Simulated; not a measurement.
**H₂O+ (doublet): correlated methods under varied settings at scale of all distances = 1.475**

What do other methods and options give for H₂O+ (doublet) at this geometry, and how long do they take?

Program: an electronic-structure code, Gaussian basis. Level of theory: the settings change from run to run. These are calculated values, not measurements.

14 further runs of the same task are left out: 1 for a mislabelled method, 1 for a known fault of the program, 11 that didn't finish, 1 set aside as unsound or not needed.

**1. The geometry**

The geometry derives from a PBE0/def2-TZVP stationary point (not a proven minimum). All distances are scaled together.

3 atoms, charge 1, spin multiplicity 2.

Atoms are counted from 1 here; the program's logs count them from 0.

No contacts short enough for the rule that draws bonds.

**2. MP2 on UHF/cc-pVDZ**

Contents of in.yaml:

```yaml
crystal:
  periodic: [false, false, false]
  atoms:
    - {symbol: O, position_ang: [0.000000, -0.095295, 0.000000]}
    - {symbol: H, position_ang: [0.000000, 0.756327, -1.211182]}
    - {symbol: H, position_ang: [0.000000, 0.756327, 1.211182]}
basis:
  gaussian: {orbitals: cc-pVDZ}
total_charge: 1
magnetization: {spin_polarized: true, initial_magnetization: 1}
correlation: {method: mp2, electrons: outside_noble_gas}
accuracy: high
output: {forces: true}
```

Command:

```sh
> dft run in.yaml --threads 1 --pin off --events-out ev --progress --plain --max-ram 2393MiB
```

Output:

```text
Functional definition: HF
  name "HF"
  cite "Fock, Z. Phys. 61, 126 (1930) doi:10.1007/BF01340294"
  parent pbe
  exchange = exact_x
  correlation = 0
428 factors; integrals over basis functions are off by at most 2.4e-9 eV
mean field evaluation 1: about -2048.5995 eV, gradient 3.3e1 eV
mean field evaluation 2: about -2048.5994 eV, gradient 3.3e1 eV
mean field evaluation 4: about -2053.5654 eV, gradient 1.9e0 eV
mean field evaluation 8: about -2053.7955 eV, gradient 7.9e-1 eV
mean field evaluation 16: about -2053.8008 eV, gradient 1.4e-8 eV
mean field evaluation 32: about -2053.7948 eV, gradient 7.4e-1 eV
mean field -2053.80076492 eV, -75.4757859948 hartree, gradient 1.6e-8 eV, S^2 1.100802; 3 other end points of the search recorded, 0 dependent functions left out
1 core orbitals not correlated: weight in the atoms' cores, before any rotation towards them, 1.000 or more for the frozen orbitals, at most 0.000 for the correlated occupied ones
reference -2053.80076492 eV, -75.4757859948 hartree; 4, 3 occupied and 19, 20 virtual orbitals, 428 factors
second order -4.25681768 eV of doubles, -0.00000000 eV of singles
the calculation of the forces begins
Total energy: -2058.05758261 eV, -75.6322211593 hartree
Atom 0 at     0.000000    -0.095295     0.000000 Å, force    -0.000000     7.796675    -0.000000 eV/Å
Atom 1 at     0.000000     0.756327    -1.211182 Å, force    -0.000000    -3.898337     5.519497 eV/Å
Atom 2 at     0.000000     0.756327     1.211182 Å, force     0.000000    -3.898337    -5.519497 eV/Å
Dipole moment:     0.000000     0.884860     0.000000 e Å
```

It took 0.27 s on 1 thread of AMD EPYC 7R13, shared host.

From the report: ⟨S²⟩ of the determinant 1.101 (pure doublet: 0.75).

**3. HF/cc-pVDZ**

Changes to in.yaml since step 2:

```diff
@@ -9,5 +9,4 @@
 total_charge: 1
-magnetization: {spin_polarized: true, initial_magnetization: 1}
-correlation: {method: mp2, electrons: outside_noble_gas}
-accuracy: high
-output: {forces: true}
+magnetization: {spin_polarized: false, initial_magnetization: 1}
+hamiltonian: {xc: hf}
+output: {orbitals: {seedname: orbitals}}
```

Launched as before.

Output:

```text
Functional definition: HF
  name "HF"
  cite "Fock, Z. Phys. 61, 126 (1930) doi:10.1007/BF01340294"
  parent pbe
  exchange = exact_x
  correlation = 0
220 factors; integrals over basis functions are off by at most 8.7e-4 eV
mean field evaluation 1: about -2048.6005 eV, gradient 4.4e1 eV
mean field evaluation 2: about -2048.6003 eV, gradient 4.4e1 eV
mean field evaluation 4: about -2053.3899 eV, gradient 1.9e0 eV
mean field evaluation 8: about -2053.4127 eV, gradient 9.0e-2 eV
mean field evaluation 16: about -2052.8112 eV, gradient 2.6e0 eV
mean field evaluation 32: about -2051.3050 eV, gradient 1.5e1 eV
mean field -2053.41274122 eV, -75.4615263867 hartree, gradient 2.7e-5 eV, S^2 0.750000; 0 other end points of the search recorded, 0 dependent functions left out
reference -2053.41274122 eV, -75.4615263867 hartree; 5, 4 occupied and 19, 20 virtual orbitals, 220 factors
Total energy: -2053.41274122 eV, -75.4615263867 hartree
```

It took 0.12 s on 1 thread of AMD EPYC 7R13, shared host.

**4. CASSCF(7,7)/6-31G***

Changes to in.yaml since step 3:

```diff
@@ -7,6 +7,7 @@
 basis:
-  gaussian: {orbitals: cc-pVDZ}
+  gaussian: {orbitals: "6-31G*"}
 total_charge: 1
 magnetization: {spin_polarized: false, initial_magnetization: 1}
-hamiltonian: {xc: hf}
-output: {orbitals: {seedname: orbitals}}
+correlation: {active_space: {window: {electrons: 7, orbitals: 7}}}
+scf: {lower_state_search: full}
+output: {forces: true}
```

Launched as before.

Output, shortened:

```text
Functional definition: HF
  name "HF"
  cite "Fock, Z. Phys. 61, 126 (1930) doi:10.1007/BF01340294"
  parent pbe
[...]
190 factors; integrals over basis functions are off by at most 9.3e-4 eV
[...]
mean field -2053.01817330 eV, -75.4470262830 hartree, gradient 2.2e-6 eV, S^2 0.750000; 5 other end points of the search recorded, 0 dependent functions left out
reference -2053.01817330 eV, -75.4470262830 hartree; 5, 4 occupied and 14, 15 virtual orbitals, 190 factors
state -2056.17179294 eV, -75.5629196671 hartree
[...]
Total energy: -2056.17179294 eV, -75.5629196671 hartree
Atom 0 at     0.000000    -0.095295     0.000000 Å, force    -0.000000     4.662244     0.000000 eV/Å
Atom 1 at     0.000000     0.756327    -1.211182 Å, force     0.000000    -2.331122     3.808753 eV/Å
Atom 2 at     0.000000     0.756327     1.211182 Å, force     0.000000    -2.331122    -3.808753 eV/Å
Dipole moment:     0.000000     0.654916     0.000000 e Å
```

Run time: 0.76 s. Hardware: 1 thread of AMD EPYC 7R13, shared host.

From the report: 1,225 determinants; active occupations 1.99, 1.93, 1.92, 1.00, 0.08, 0.08, 0.01.

**5. BCCD on UHF/cc-pVDZ**

Contents of in.yaml:

```yaml
crystal:
  periodic: [false, false, false]
  atoms:
    - {symbol: O, position_ang: [0.000000, -0.095295, 0.000000]}
    - {symbol: H, position_ang: [0.000000, 0.756327, -1.211182]}
    - {symbol: H, position_ang: [0.000000, 0.756327, 1.211182]}
basis:
  gaussian: {orbitals: cc-pVDZ}
total_charge: 1
magnetization: {spin_polarized: true, initial_magnetization: 1}
correlation: {method: bccd, electrons: outside_noble_gas, diis_vectors: 4}
accuracy: high
scf: {lower_state_search: light}
```

The command is unchanged.

Output, shortened:

```text
Functional definition: HF
  name "HF"
  cite "Fock, Z. Phys. 61, 126 (1930) doi:10.1007/BF01340294"
  parent pbe
[...]
428 factors; integrals over basis functions are off by at most 2.4e-9 eV
[...]
mean field -2053.80076492 eV, -75.4757859948 hartree, gradient 1.6e-8 eV, S^2 1.100802; 4 other end points of the search recorded, 0 dependent functions left out
determinant -2053.80076492 eV, -75.4757859948 hartree, with singles and doubles -2059.01063588 eV, -75.6672452211 hartree
determinant -2051.97442603 eV, -75.4086692783 hartree, with singles and doubles -2057.09323430 eV, -75.5967820127 hartree
1 core orbitals not correlated: weight in the atoms' cores, before any rotation towards them, 1.000 or more for the frozen orbitals, at most 0.000 for the correlated occupied ones
reference -2053.80076492 eV, -75.4757859948 hartree; 4, 3 occupied and 19, 20 virtual orbitals, 428 factors
second order -4.25681768 eV of doubles, -0.00000000 eV of singles
cycle   1  -5.21648512 eV  change   -6.6e-3 eV  update   2.6e-2
[...]
cycle  33  -5.21959789 eV  change   6.8e-12 eV  update  1.5e-10
Total energy: -2059.02036281 eV, -75.6676026792 hartree
```

It took 1.2 s on 1 thread of AMD EPYC 7R13, shared host.

From the report: ⟨S²⟩ of the determinant 1.101 (pure doublet: 0.75); correlation -5.2196 eV; largest double amplitude 0.10.

**6. BCCD on UHF/aug-cc-pVDZ**

Contents of in.yaml:

```yaml
crystal:
  periodic: [false, false, false]
  atoms:
    - {symbol: O, position_ang: [0.000000, -0.095295, 0.000000]}
    - {symbol: H, position_ang: [0.000000, 0.756327, -1.211182]}
    - {symbol: H, position_ang: [0.000000, 0.756327, 1.211182]}
basis:
  gaussian: {orbitals: aug-cc-pVDZ}
total_charge: 1
magnetization: {spin_polarized: true, initial_magnetization: 1}
correlation: {method: bccd, electrons: all}
accuracy: high
output: {forces: true}
```

Launched as before.

Output, shortened:

```text
Functional definition: HF
  name "HF"
  cite "Fock, Z. Phys. 61, 126 (1930) doi:10.1007/BF01340294"
  parent pbe
[...]
767 factors; integrals over basis functions are off by at most 3.4e-9 eV
[...]
mean field -2053.93869392 eV, -75.4808547920 hartree, gradient 2.4e-8 eV, S^2 1.090869; 5 other end points of the search recorded, 0 dependent functions left out
determinant -2053.93869392 eV, -75.4808547920 hartree, with singles and doubles -2059.46639401 eV, -75.6839940235 hartree
determinant -2052.12235391 eV, -75.4141055277 hartree, with singles and doubles -2057.62390864 eV, -75.6162839348 hartree
determinant -2050.44580625 eV, -75.3524935376 hartree, with singles and doubles -2055.82980595 eV, -75.5503518770 hartree
reference -2053.93869392 eV, -75.4808547920 hartree; 5, 4 occupied and 36, 37 virtual orbitals, 767 factors
second order -4.57132976 eV of doubles, -0.00000000 eV of singles
cycle   1  -5.51110690 eV  change   -1.7e-1 eV  update   3.4e-2
[...]
cycle  29  -5.53034554 eV  change   1.5e-10 eV  update  2.4e-10
[...]
Total energy: -2059.46903946 eV, -75.6840912420 hartree
Atom 0 at     0.000000    -0.095295     0.000000 Å, force     0.000000     4.830033     0.000000 eV/Å
Atom 1 at     0.000000     0.756327    -1.211182 Å, force    -0.000000    -2.415017     3.940212 eV/Å
Atom 2 at     0.000000     0.756327     1.211182 Å, force    -0.000000    -2.415017    -3.940212 eV/Å
Dipole moment:    -0.000000     0.624633     0.000000 e Å
```

It took 7.5 s on 1 thread of AMD EPYC 7R13, shared host; peak memory 0.27 GiB.

From the report: ⟨S²⟩ of the determinant 1.091 (pure doublet: 0.75); correlation -5.5303 eV; largest double amplitude 0.09.

**7. All runs side by side**

Where basis and cores are those of an earlier FCI/cc-pVDZ run (-2059.2089 eV), and the state is the same kind, the miss against it is given.

```tsv
level	correlated	functions	energy (eV)	from FCI (meV)	time
MP2 on UHF/cc-pVDZ	outside noble gas	24	-2058.0576	1151.3	0.27 s
HF/cc-pVDZ		24	-2053.4127	5796.2	0.12 s
CASSCF(7,7)/6-31G*		19	-2056.1718		0.76 s
BCCD on UHF/cc-pVDZ	outside noble gas	24	-2059.0204	188.5	1.2 s
BCCD on UHF/aug-cc-pVDZ	all	41	-2059.4690		7.5 s
```

**8. What came out**

| quantity | value |
| --- | --- |
| runs | 5 |
| quickest | HF/cc-pVDZ, 0.12 s |
| slowest | BCCD on UHF/aug-cc-pVDZ, 7.5 s |

In words: Total energies in different bases, with other cores or another treatment of relativity can't be set against each other. BCCD on UHF/aug-cc-pVDZ took 63 times as long as HF/cc-pVDZ; the jobs differ in more than the method. Among the correlated runs with a miss given, it spans +189 to +1151 meV. Hartree-Fock, CASSCF and CASCI lack dynamic correlation by design.
